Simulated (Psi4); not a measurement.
**PBE/def2-SVP run of C4H6 (methylenecyclopropane)**

What is the vertical ionisation energy of C4H6 (methylenecyclopropane) at PBE/def2-SVP? 

The calculation is run with Psi4 1.11.

1 further run of the same task is left out (set aside as unsound or not needed).

**The experiment to reproduce.**

From NIST CCCBDB, for the gas: dipole moment 0.4 D.

The runs below are set against these values where they give the same quantity.

### 1 The structure to begin with

C4H6 has 10 atoms, charge 0, and is taken as a singlet. SMILES: `C=C1CC1`. The shape is that of a PBE0-D4/def2-TZVP optimisation.

Bond lengths: C1–C2 1.314 Å, C2–C3 1.458 Å, C2–C4 1.458 Å, C3–C4 1.528 Å, C1–H5 1.085 Å, C1–H6 1.085 Å, C3–H7 1.085 Å, C3–H8 1.085 Å, C4–H9 1.085 Å, C4–H10 1.085 Å. Some angles: C1–C2–C3 148.4°, C1–C2–C4 148.4°, C3–C2–C4 63.2°, C2–C3–C4 58.4°, C2–C4–C3 58.4°, C2–C1–H5 121.2°, C2–C1–H6 121.2°, C2–C3–H7 118.7°, C2–C3–H8 118.7°, C4–C3–H7 117.7°.

### 2 The energy at PBE/def2-SVP

c4h6.in

```
memory 2200 mb

molecule {
  0 1
  C     -1.246550     0.749310    -0.827290
  C     -0.267200     0.160900    -0.177320
  C      0.559730    -1.024530     0.014480
  C      0.756050     0.233700     0.858730
  H     -1.784520     0.237140    -1.617880
  H     -1.546990     1.765000    -0.593050
  H      0.122140    -1.892780     0.496620
  H      1.316520    -1.257730    -0.727620
  H      1.642590     0.831980     0.674530
  H      0.448240     0.197000     1.898790
  units angstrom
  symmetry c1
  no_reorient
  no_com
}

set basis def2-SVP
set puream true
set e_convergence 1e-09
set d_convergence 1e-08
set scf_type pk
set dft_radial_points 99
set dft_spherical_points 590

result, w = energy('pbe', return_wfn=True)
oeprop(w, 'DIPOLE', 'QUADRUPOLE', 'MAYER_INDICES', title='PBE')
print_variables()
```

Command:

```console
$ psi4 -i c4h6.in -o c4h6.out -n 1
```

c4h6.out, cut to the lines that bear on the results:

```text
[...]
  Running in c1 symmetry.
[...]
  Nuclear repulsion =  109.841328026257159
[...]
  Multiplicity = 1
[...]
  Nalpha       = 15
  Nbeta        = 15
[...]
    Number of basis functions: 86
[...]
   @RKS iter   1:  -155.16684432870358    1.42708e-01   1.02140e-02 ADIIS/DIIS
[...]
   @RKS iter  11:  -155.63362662471775   -7.10543e-13   4.44135e-09 DIIS
[...]
    Orbital Energies [Eh]
    ---------------------
    Doubly Occupied:
       1A     -9.904568     2A     -9.902654     3A     -9.902616
       4A     -9.887979     5A     -0.787593     6A     -0.640742
       7A     -0.540310     8A     -0.474648     9A     -0.430305
      10A     -0.414555    11A     -0.382583    12A     -0.324886
      13A     -0.272492    14A     -0.253319    15A     -0.227485
[...]
  @RKS Final Energy:  -155.63362662471775
   => Energetics <=
    Nuclear Repulsion Energy =            109.8413280262571590
    One-Electron Energy =                -425.3215664475021072
    Two-Electron Energy =                 183.5236512530580626
    DFT Exchange-Correlation Energy =     -23.6770394565308351
    Empirical Dispersion Energy =           0.0000000000000000
    VV10 Nonlocal Energy =                  0.0000000000000000
    Total Energy =                       -155.6336266247177491
[...]
 Multipole Moments:
 ------------------------------------------------------------------------------------
     Multipole            Electronic (a.u.)      Nuclear  (a.u.)        Total (a.u.)
 ------------------------------------------------------------------------------------
 L = 1.  Multiply by 2.5417464519 to convert [e a0] to [Debye]
 Dipole X            :          1.9897352           -1.8705265            0.1192086
 Dipole Y            :         -1.1996752            1.1279586           -0.0717166
 Dipole Z            :          1.3207506           -1.2415690            0.0791816
 Magnitude           :                                                    0.1600741
 L = 2.  Multiply by 1.3450342976 to convert [e a0^2] to [Debye ang]
 Quadrupole XX       :       -108.7647768           90.2979663          -18.4668104
 Quadrupole XY       :         42.2041997          -42.2407720           -0.0365723
[...]
```

Run time: 15 s. Hardware: 1 thread of Intel Xeon 6975P-C (Granite Rapids), shared host; peak memory 0.94 GiB.

### 3 The doublet cation: energy and gradient at UPBE/def2-SVP

c4h6.inp

```
memory 2200 mb

molecule mol {
  1 2
  C
  C 1 1.314463
  C 2 1.458028 1 148.38186
  C 2 1.457992 1 148.42113 3 -179.97703
  H 1 1.084787 2 121.23259 4 -179.99495
  H 1 1.084785 5 117.52188 2 -179.99236
  H 3 1.085266 2 118.69947 1 -73.37819
  H 3 1.085277 7 114.39593 2 -148.15507
  H 4 1.085275 2 118.69993 1 -73.4053
  H 4 1.085274 9 114.39247 2 -148.15121
  units angstrom
  symmetry c1
}

set basis def2-SVP
set reference uks
set puream true
set e_convergence 1e-09
set d_convergence 1e-08
set scf_type pk
set dft_radial_points 99
set dft_spherical_points 590
set maxiter 100

e_tot = gradient('pbe')
```

Command:

```console
$ psi4 -n 1 c4h6.inp c4h6.out
```

c4h6.out, cut to the lines that bear on the results:

```text
[...]
  Running in c1 symmetry.
[...]
  Nuclear repulsion =  109.841319143534506
[...]
  Multiplicity = 2
[...]
  Nalpha       = 15
  Nbeta        = 14
[...]
    Number of basis functions: 86
[...]
   @UKS iter   1:  -154.99815702405368    3.11395e-01   8.13690e-03 DIIS/ADIIS
[...]
   @UKS iter  13:  -155.27725128617328   -3.23439e-11   5.26061e-09 DIIS
[...]
   @S^2 Observed:                7.518036882E-01
[...]
  @UKS Final Energy:  -155.27725128617328
   => Energetics <=
    Nuclear Repulsion Energy =            109.8413191435345055
    One-Electron Energy =                -417.5684351915082857
    Two-Electron Energy =                 175.8296551479765526
    DFT Exchange-Correlation Energy =     -23.3797903861760545
    Empirical Dispersion Energy =           0.0000000000000000
    VV10 Nonlocal Energy =                  0.0000000000000000
    Total Energy =                       -155.2772512861732821
[...]
 Multipole Moments:
 ------------------------------------------------------------------------------------
     Multipole            Electronic (a.u.)      Nuclear  (a.u.)        Total (a.u.)
 ------------------------------------------------------------------------------------
 L = 1.  Multiply by 2.5417464519 to convert [e a0] to [Debye]
 Dipole X            :          0.0003299           -0.0003255            0.0000044
 Dipole Y            :          0.0007977           -0.0007444            0.0000533
 Dipole Z            :         -1.1853676            0.5534917           -0.6318759
 Magnitude           :                                                    0.6318759
[...]
  -Total Gradient:
     Atom            X                  Y                   Z
    ------   -----------------  -----------------  -----------------
       1        0.000006478583    -0.000009788122     0.093829675522
       2        0.000007949013     0.000042962673    -0.125408555779
       3        0.000047770144    -0.015712085361     0.011926870058
       4       -0.000062428438     0.015677179182     0.011932103700
       5       -0.000035414242     0.012572319911     0.008591702437
       6        0.000029648458    -0.012576677877     0.008587341203
       7        0.012620130041     0.011500576415    -0.002366241560
       8       -0.012631910016     0.011490996451    -0.002357562908
       9       -0.012616393283    -0.011492881287    -0.002377540389
      10        0.012634169136    -0.011492601048    -0.002358016513
[...]
```

It took 27 s on 1 thread of Intel Xeon 6975P-C (Granite Rapids), shared host; peak memory 0.94 GiB.

### 4 What came out

Level: PBE/def2-SVP.

```
                                          quantity          value
                        singlet C4H6: total energy  -155.63363 Eh
                       singlet C4H6: dipole moment         0.41 D
                         singlet C4H6: HOMO energy       -6.19 eV
                         singlet C4H6: LUMO energy       -0.68 eV
                       singlet C4H6: HOMO–LUMO gap        5.51 eV
                      doublet cation: total energy  -155.27725 Eh
doublet cation: HOMO energy (highest over α and β)      -13.74 eV
 doublet cation: LUMO energy (lowest over α and β)      -13.11 eV
                              doublet cation: ⟨S²⟩          0.752
          doublet cation: largest force on an atom     6.449 eV/Å
vertical ionisation energy (to the doublet cation)       9.697 eV
```

**Reading.** Removing an electron at fixed nuclei costs 9.70 eV (936 kJ/mol). −ε(HOMO) before ionisation, 6.19 eV, is 3.51 eV below this ionisation energy. At PBE/def2-SVP: Experiment gives 0.40 D for the dipole moment (NIST CCCBDB), so the computed value is within 0.01 D.
